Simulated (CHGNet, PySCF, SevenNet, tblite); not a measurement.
# Ladder of methods for the cohesive energy of zinc-blende BP

Reference value: 5.14 eV/atom (measured, static lattice: zero-point vibration energy added, our sources range from 5.14 to 5.20; as tabulated in Mejia-Rodriguez and Trickey (2018), arXiv:1807.09216).

```json
[
 {"level (code)": "GFN2-xTB (tblite)", "value (eV/atom)": "6.18", "cell (Å³/atom)": "11.90"},
 {"level (code)": "IPEA1-xTB (tblite)", "value (eV/atom)": "9.30", "cell (Å³/atom)": "11.58"},
 {"level (code)": "CHGNet 0.3.0", "value (eV/atom)": "4.72", "cell (Å³/atom)": "11.71"},
 {"level (code)": "SevenNet-l3i5", "value (eV/atom)": "5.00", "cell (Å³/atom)": "11.74"},
 {"level (code)": "Hartree–Fock (PySCF)", "value (eV/atom)": "…", "cell (Å³/atom)": "12.04"},
 {"level (code)": "MP2 (PySCF)", "value (eV/atom)": "…", "cell (Å³/atom)": "11.38"}
]
```

### Question
Complete the blanks.

### Answer

- Hartree–Fock (PySCF), value (eV/atom): 3.48 ± 0.1
- MP2 (PySCF), value (eV/atom): 5.75 ± 0.1

Errors against the reference: GFN2-xTB +1.04 eV/atom, IPEA1-xTB +4.16 eV/atom, CHGNet 0.3.0 -0.42 eV/atom, SevenNet-l3i5 -0.14 eV/atom, Hartree–Fock -1.66 eV/atom, MP2 +0.61 eV/atom.

Leaving aside GFN2-xTB (doubt noted below), IPEA1-xTB (doubt noted below), CHGNet 0.3.0 (doubt noted below), SevenNet-l3i5 (doubt noted below): Of the ranked levels MP2 (+0.61 eV/atom) comes nearest. Farthest off among them: Hartree–Fock (-1.66 eV/atom). Neither of these two lands within 0.1 eV/atom.

A ± on a computed value is a rough bar: the spread of its extrapolation, a floor set from checks against published values, or a statistical error. GFN2-xTB, IPEA1-xTB: the free atoms are run in the same model without spin. GFN2-xTB: the method was fitted mainly to molecules. GFN2-xTB, IPEA1-xTB: the run uses a supercell at the zone centre in place of a k mesh. IPEA1-xTB: this parameter set was refitted to ionisation energies, not structures. CHGNet 0.3.0, SevenNet-l3i5: free atoms can lie outside what these potentials were trained on. Each level is taken at its own relaxed cell.

Machine-learned potentials (CHGNet 0.3.0, SevenNet-l3i5) are trained on DFT data: a solid inside that data is no test of them.

Differences are worked out from the printed values.
